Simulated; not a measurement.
Species: OCl, charge 0, doublet. OCl (SMILES Cl[O], doublet).
B3LYP-D3(BJ)/def2-TZVP minimum from the program:
```xyz
2

Cl     0.0000     0.0000    -0.5055
O      0.0000     0.0000     1.0742
```
Charge 0, spin multiplicity 2.

Total energies in hartree. Open shells are spin-unrestricted; no spin-orbit coupling. Correlated methods leave the cores frozen. No relativity.

| species | HF/cc-pV(T+d)Z | CCSD(T)/cc-pV(T+d)Z | HF/cc-pV(Q+d)Z | CCSD(T)/cc-pV(Q+d)Z | CCSDT(Q)/cc-pV(Q+d)Z |
|---|---|---|---|---|---|
| 1: OCl (SMILES [O]Cl, doublet) | -534.30577 | -534.73849 | -534.31608 | -534.78559 | -534.78826 |
| 2: Cl (doublet) | -459.48556 | -459.67356 | -459.48916 | -459.69449 | -459.69547 |
| 3: O (triplet) | -74.81176 | -74.97396 | -74.81729 | -74.99357 | -74.99396 |

Work out the enthalpy of formation at 298 K (by atomisation, with harmonic B3LYP-D3(BJ) thermal terms and the atoms' measured values of the G2/97 table; no spin-orbit terms) in kJ/mol: take Hartree-Fock from cc-pV(Q+d)Z, extrapolate the CCSD(T) correlation energy as X^-3 (X = 3, 4), and add CCSDT(Q) - CCSD(T) in cc-pV(Q+d)Z. The further terms named in the bracket sum to +0.14147 hartree. 1 hartree = 2625.5 kJ/mol.


Species 1: correlation (64·(-0.46951) - 27·(-0.43272))/37 = -0.49636; step -0.00267; E1 = -534.31608 + (-0.49636) + (-0.00267) = -534.81511
Species 2: correlation (64·(-0.20533) - 27·(-0.18800))/37 = -0.21798; step -0.00098; E2 = -459.48916 + (-0.21798) + (-0.00098) = -459.70812
Species 3: correlation (64·(-0.17628) - 27·(-0.16220))/37 = -0.18655; step -0.00039; E3 = -74.81729 + (-0.18655) + (-0.00039) = -75.00423
+1·E1 -1·E2 -1·E3 +0.14147 = 0.03871 hartree = 101.6 kJ/mol. Measured: 24.2 kcal/mol, 101.3 kJ/mol (G2/97 table in ASE (Curtiss et al.)); atomic spin-orbit terms, which the calculations lack, would raise the computed values. The composite differs from it by +0.4 kJ/mol; core, relativistic and spin-orbit terms are not in it.
